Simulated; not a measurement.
Task: CaSe (rock salt, space group No. 225) is relaxed with r²SCAN in a plane-wave PAW code. What lattice parameters of the conventional cell result?

Result: a = 5.935 Å.

Task: Is it a metal or does it have a gap at this level?

Result: A gap of 2.52 eV, indirect.

Measured, for comparison: gap (eV) 3.85 [indirect; temperature not stated; as given in arXiv:2211.14644] against 2.52; a (Å) 5.916 [room temperature; as given in M J Lucero, T M Henderson, G E Scuseria, Journal of Physics Condensed Matter (2012), arXiv:1111.4515] against 5.935. The calculation is for a static lattice.

Space group Fm-3m (rock salt). Symmetry was held in the r²SCAN relaxation; phonons on a q-mesh show no instability. Spin–orbit coupling is left out.

Potentials: the later of the program's two PAW sets.
